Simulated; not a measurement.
Si3N4, first-principles data

Si$_{3}$N$_{4}$:
```
CELL_PARAMETERS angstrom
      7.75224     0.00000     0.00000
     -3.87612     6.71364     0.00000
      0.00000     0.00000     5.61926
ATOMIC_POSITIONS crystal
  Si 0.08204 0.56957 0.19631
  Si 0.43043 0.51247 0.19631
  Si 0.48753 0.91796 0.19631
  Si 0.56957 0.08204 0.69631
  Si 0.51247 0.43043 0.69631
  Si 0.91796 0.48753 0.69631
  Si 0.91371 0.16715 0.98849
  Si 0.83285 0.74656 0.98849
  Si 0.25344 0.08629 0.98849
  Si 0.16715 0.91371 0.48849
  Si 0.74656 0.83285 0.48849
  Si 0.08629 0.25344 0.48849
  N  0.34467 0.39021 0.46903
  N  0.60979 0.95445 0.46903
  N  0.04555 0.65533 0.46903
  N  0.39021 0.34467 0.96903
  N  0.95445 0.60979 0.96903
  N  0.65533 0.04555 0.96903
  N  0.00000 0.00000 0.98915
  N  0.00000 0.00000 0.48915
  N  0.99658 0.31481 0.73493
  N  0.68519 0.68177 0.73493
  N  0.31823 0.00342 0.73493
  N  0.31481 0.99658 0.23493
  N  0.68177 0.68519 0.23493
  N  0.00342 0.31823 0.23493
  N  0.66667 0.33333 0.64074
  N  0.33333 0.66667 0.14074
```

Space group P31c (No. 159); conventional cell a = b = 7.752 Å, c = 5.619 Å, α = β = 90.00°, γ = 120.00°.

Method: plane-wave PAW r²SCAN. Geometry: relaxed at this level of theory. Other levels are named where they apply.

Cell and energy:

```
Property                                                       Value
-----------------------------------------------------  -------------
Volume per atom                                             10.44 Å³
Density                                                   3.19 g/cm³
Formation energy from the elements (no fitted shifts)  -1.27 eV/atom
```

Electronic structure:

```
Quantity                                                                       Value
------------------------------------------------  ----------------------------------
Band gap                                                          5.34 eV (indirect)
Valence-band maximum                                                            at K
Conduction-band minimum                                                         at Γ
Smallest direct gap on the standard path                                     5.40 eV
Electron effective mass, band 1 of 2 at the edge      1.1 along x, 0.79 along z (mₑ)
Electron effective mass, band 2 of 2 at the edge     0.45 along x, 0.79 along z (mₑ)
Hole effective mass                               0.48, 27, 27 mₑ (principal values)
HSE06 gap on the r²SCAN cell                                                 6.13 eV
```

Mechanics:

```
Item                                                                                                                    Value
-----------------------------------------------------------  ----------------------------------------------------------------
Bulk modulus (Birch–Murnaghan fit)                                                                                    239 GPa
Pressure derivative B′                                                                                                    3.3
Elastic constants (relaxed ions, GPa)                        C11 = 436, C12 = 148, C13 = 130, C14 = 0.0, C33 = 476, C44 = 137
Mechanical stability                                                                   stable (all eigenvalues of C positive)
Hill bulk and shear moduli                                                                                    240 and 145 GPa
Young's modulus                                                                                                       362 GPa
Poisson's ratio                                                                                                          0.25
Debye temperature from the elastic constants                                                                           1020 K
Piezoelectric stress constants (proper, relaxed ions, C/m²)      e11 = -0.06, e12 = e26 = 0.06, e15 = e24 = -0.05, e33 = 0.16
```

Charges:

```
Item                                           Value
-------------  -------------------------------------
Bader charges  Si +3.20 to +3.21, N -2.41 to -2.40 e
```

Measured values beside these (the calculation is for a static lattice, so differences also hold thermal and zero-point effects unless the basis says static lattice):

| quantity | measured | r²SCAN | basis and source |
|---|---|---|---|
| gap (eV) | 5.00 | 5.34; HSE06 6.13 | temperature not stated; as given in Prashant Singh, Manoj K Harbola, Duane D Johnson, Journal of Physics Condensed Matter (2017), arXiv:1704.06245 |

The workflow started from a Materials Project entry (that database holds measured and hypothetical structures alike); the Crystallography Open Database files this formula in space group No. 159, but the cells were not matched. It is not the phase usual at ambient conditions (space group No. 176). The r²SCAN relaxation kept the symmetry of its start; its stability against distortions is not shown here. Signs of piezoelectric constants follow the polarity of the cell as given. The references are the lowest solids computed at this level, not always the standard phases (solids in place of the gases).

Potentials: the earlier of the program's two PAW sets. The files were generated under PBE; for other functionals the program regenerates the frozen cores, and for LDA and PBEsol the local potential too.
